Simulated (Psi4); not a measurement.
**HOF (hypofluorous acid): r2SCAN/aug-cc-pVTZ**

What is the energy change on altering one bond length of HOF (hypofluorous acid) at r2SCAN/aug-cc-pVTZ? 

Program for the calculation: Psi4 1.11.

**Experimental background.**

From NIST CCCBDB; in doubt, as an older value, an estimate or one at odds with other calculations, for the gas: dipole moment 2.23 D.

The results are compared with them further down.

### Step 1. The molecule

HOF has 3 atoms, charge 0, and is taken as a singlet. SMILES: `OF`. The shape is that of a PBE0-D4/def2-TZVP optimisation.

Bond lengths: O1–F2 1.406 Å, O1–H3 0.969 Å. Angles: F2–O1–H3 99.1°.

### Step 2. A single-point energy at r2SCAN/aug-cc-pVTZ

File calc.dat:

```
memory 2.2 GB

molecule mol {
  0 1
  O
  F 1 R2
  H 1 R3 2 A3

  R2 = 1.406397
  R3 = 0.969153
  A3 = 99.05738
  symmetry c1
}

set {
  basis aug-cc-pVTZ
  puream true
  e_convergence 1e-09
  d_convergence 1e-08
  scf_type pk
  dft_radial_points 99
  dft_spherical_points 590
}

E, wfn = energy("r2scan", return_wfn=True)
oeprop(wfn, "MULLIKEN_CHARGES", "DIPOLE", "WIBERG_LOWDIN_INDICES", title="R2SCAN")
print_variables()
```

Command:

```
$ psi4 -i calc.dat -o calc.out -n 1
```

calc.out:

```text
[...]
  Running in c1 symmetry.
[...]
  Nuclear repulsion =   34.062705558208670
[...]
  Multiplicity = 1
[...]
  Nalpha       = 9
  Nbeta        = 9
[...]
    Number of basis functions: 115
[...]
   @RKS iter   1:  -175.46702564941671   -2.78210e-01   3.87286e-03 DIIS/ADIIS
[...]
   @RKS iter  10:  -175.53283931968116   -9.09495e-13   3.11071e-09 DIIS
[...]
    Orbital Energies [Eh]
    ---------------------
    Doubly Occupied:
       1A    -24.538966     2A    -19.067566     3A     -1.224004
       4A     -0.941736     5A     -0.548181     6A     -0.472402
       7A     -0.437949     8A     -0.347992     9A     -0.280416
[...]
  @RKS Final Energy:  -175.53283931968116
   => Energetics <=
    Nuclear Repulsion Energy =             34.0627055582086697
    One-Electron Energy =                -311.0342093232835623
    Two-Electron Energy =                 120.6782662748775294
    DFT Exchange-Correlation Energy =     -19.2396018294838136
    Empirical Dispersion Energy =           0.0000000000000000
    VV10 Nonlocal Energy =                  0.0000000000000000
    Total Energy =                       -175.5328393196811589
[...]
 Multipole Moments:
 ------------------------------------------------------------------------------------
     Multipole            Electronic (a.u.)      Nuclear  (a.u.)        Total (a.u.)
 ------------------------------------------------------------------------------------
 L = 1.  Multiply by 2.5417464519 to convert [e a0] to [Debye]
 Dipole X            :          0.2421608           -0.8972517           -0.6550909
 Dipole Y            :         -1.1342616            1.4689612            0.3346996
 Dipole Z            :          0.0000000            0.0000000            0.0000000
 Magnitude           :                                                    0.7356412
[...]
  Mulliken Charges: (a.u.)
   Center  Symbol    Alpha    Beta     Spin     Total
       1     O     4.04640  4.04640  0.00000 -0.09281
       2     F     4.58289  4.58289  0.00000 -0.16579
       3     H     0.37070  0.37070  0.00000  0.25859
   Total alpha =  9.00000, Total beta =  9.00000, Total charge =  0.00000
  Wiberg Bond Indices using Orthogonal Lowdin Orbitals:
[...]
```

Wall time 24 s (1 thread of Intel Xeon Platinum 8488C (Sapphire Rapids), shared host); peak memory 0.79 GiB.

### Step 3. The distorted shape, same level

File fho.xyz:

```xyz
3
FHO
O      0.526465    -0.121265     0.279571
F     -0.126035     1.103695     0.052261
H     -0.208690    -0.804280    -0.205350
```

File calc.py:

```python
import psi4

psi4.set_memory('2200 MB')
psi4.set_num_threads(1)
psi4.core.set_output_file('psi4.out', False)

with open('fho.xyz') as f:
    atoms = ''.join(f.readlines()[2:])
m = psi4.geometry('0 1\n' + atoms + 'symmetry c1')

psi4.set_options({
    'basis': 'aug-cc-pVTZ',
    'reference': 'rks',
    'puream': True,
    'e_convergence': 1e-09,
    'd_convergence': 1e-08,
    'scf_type': 'pk',
    'dft_radial_points': 99,
    'dft_spherical_points': 590,
})

energy_value, wavefunction = psi4.energy('R2SCAN', return_wfn=True)
psi4.oeprop(wavefunction, 'QUADRUPOLE', 'MULLIKEN_CHARGES', 'MAYER_INDICES', title='R2SCAN')
print('E =', round(energy_value, 9))
for k, v in sorted(psi4.core.scalar_variables().items()):
    print(f'{k:45s} {v:18.10f}')
```

Command:

```
$ python calc.py
```

psi4.out:

```text
[...]
  Running in c1 symmetry.
[...]
  Nuclear repulsion =   33.360956473488521
[...]
  Multiplicity = 1
[...]
  Nalpha       = 9
  Nbeta        = 9
[...]
    Number of basis functions: 115
[...]
   @RKS iter   1:  -175.46137304809426   -3.21489e-01   3.55225e-03 DIIS/ADIIS
[...]
   @RKS iter  10:  -175.51964072971504   -4.86011e-12   5.09315e-09 DIIS
[...]
    Orbital Energies [Eh]
    ---------------------
    Doubly Occupied:
       1A    -24.535180     2A    -19.075739     3A     -1.216457
       4A     -0.913798     5A     -0.530717     6A     -0.467499
       7A     -0.433741     8A     -0.340988     9A     -0.274840
[...]
  @RKS Final Energy:  -175.51964072971504
   => Energetics <=
    Nuclear Repulsion Energy =             33.3609564734885211
    One-Electron Energy =                -309.7827277670912736
    Two-Electron Energy =                 120.0812852065958651
    DFT Exchange-Correlation Energy =     -19.1791546427081201
    Empirical Dispersion Energy =           0.0000000000000000
    VV10 Nonlocal Energy =                  0.0000000000000000
    Total Energy =                       -175.5196407297150358
[...]
 Multipole Moments:
 ------------------------------------------------------------------------------------
     Multipole            Electronic (a.u.)      Nuclear  (a.u.)        Total (a.u.)
 ------------------------------------------------------------------------------------
 L = 1.  Multiply by 2.5417464519 to convert [e a0] to [Debye]
 Dipole X            :         -0.2587962           -0.1815633           -0.4403596
 Dipole Y            :          1.1620266           -1.8036094           -0.6415828
 Dipole Z            :          0.0000000            0.0000000            0.0000000
 Magnitude           :                                                    0.7781678
 L = 2.  Multiply by 1.3450342976 to convert [e a0^2] to [Debye ang]
 Quadrupole XX       :        -15.7695832            7.9139053           -7.8556779
 Quadrupole XY       :         11.5101090          -10.3155625            1.1945465
[...]
  Mulliken Charges: (a.u.)
   Center  Symbol    Alpha    Beta     Spin     Total
       1     O     4.08773  4.08773  0.00000 -0.17546
       2     F     4.57886  4.57886  0.00000 -0.15772
       3     H     0.33341  0.33341  0.00000  0.33319
   Total alpha =  9.00000, Total beta =  9.00000, Total charge = -0.00000
  Mayer Bond Indices:
[...]
```

On the terminal:

```text
E = -175.51964073
CURRENT ENERGY                                   -175.5196407297
CURRENT REFERENCE ENERGY                         -175.5196407297
DD SOLVATION ENERGY                                 0.0000000000
DFT FUNCTIONAL TOTAL ENERGY                      -175.5196407297
DFT TOTAL ENERGY                                 -175.5196407297
DFT VV10 ENERGY                                     0.0000000000
DFT XC ENERGY                                     -19.1791546427
GRID ELECTRONS ALPHA                                9.0000000031
GRID ELECTRONS BETA                                 9.0000000031
GRID ELECTRONS TOTAL                               18.0000000062
NUCLEAR REPULSION ENERGY                           33.3609564735
ONE-ELECTRON ENERGY                              -309.7827277671
PCM POLARIZATION ENERGY                             0.0000000000
PE ENERGY                                           0.0000000000
SCF ITERATION ENERGY                             -175.5196407297
SCF ITERATIONS                                     10.0000000000
SCF TOTAL ENERGY                                 -175.5196407297
TWO-ELECTRON ENERGY                               120.0812852066
XC GRID RADIAL POINTS                              99.0000000000
XC GRID SPHERICAL POINTS                          590.0000000000
XC GRID TOTAL POINTS                           172050.0000000000
```

Wall time 20 s (1 thread of Intel Xeon Platinum 8488C (Sapphire Rapids), shared host); peak memory 0.79 GiB.

### Step 4. Outcome

At r2SCAN/aug-cc-pVTZ:

| quantity | value |
| --- | --- |
| first shape: total energy | -175.53284 Eh |
| first shape: dipole moment | 1.87 D |
| first shape: HOMO energy | -7.63 eV |
| first shape: LUMO energy | -2.43 eV |
| first shape: HOMO–LUMO gap | 5.20 eV |
| distorted shape: total energy | -175.51964 Eh |
| distorted shape: dipole moment | 1.98 D |
| distorted shape: HOMO energy | -7.48 eV |
| distorted shape: LUMO energy | -2.34 eV |
| distorted shape: HOMO–LUMO gap | 5.14 eV |
| energy change with the O1–H3 bond stretched from 0.969 to 1.115 Å | 0.359 eV |

With the O1–H3 bond stretched from 0.969 to 1.115 Å the energy rises by 0.36 eV (34.7 kJ/mol). The first shape isn't relaxed at this level, so the change isn't measured from a minimum. Experiment gives 2.23 D for the dipole moment (NIST CCCBDB; in doubt, as an older value, an estimate or one at odds with other calculations), so the computed value is 0.36 D (16 %) too low.
